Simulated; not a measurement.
## Band gap of rock-salt LiBr: levels of theory against measurement

Reference value: 7.6 eV (measured, temperature not stated, not corrected to a static lattice; as tabulated in Abedi et al. (2022), arXiv:2211.14644).

**Question.** Which of these levels comes closest to the reference?
A. PBE+SOC
B. G0W0@PBE+SOC
C. LDA+SOC
D. HSE06+SOC

**Answer.** B, G0W0@PBE+SOC

```
level (code)              value (eV)  cell (Å³/atom)  difference (eV)
---------------------  -------------  --------------  ---------------
LDA+SOC       4.46 (direct)           20.81            -3.14
PBE+SOC       4.76 (direct)           20.81            -2.84
HSE06+SOC     5.97 (direct)           20.81            -1.63
G0W0@PBE+SOC   7.07 ± 0.005           20.81            -0.53
```

The best agreement in this table is that of G0W0@PBE+SOC (-0.53 eV). LDA+SOC (-3.14 eV) misses by most. Of these only G0W0@PBE+SOC lands within 1 eV.

Semilocal Kohn–Sham gaps run low as a rule, and all computed values are for a static lattice, while measured ones hold electron–phonon shifts unless said otherwise.  A ± on a computed value is a rough bar: the spread of its extrapolation, a floor set from checks against published values, or a statistical error. Values are at the measured cell. Cutoffs and k meshes differ between the levels. The program's density-functional and Hartree–Fock values are scalar-relativistic unless marked +SOC, with PAW data made under PBE.

Differences are worked out from the printed values.
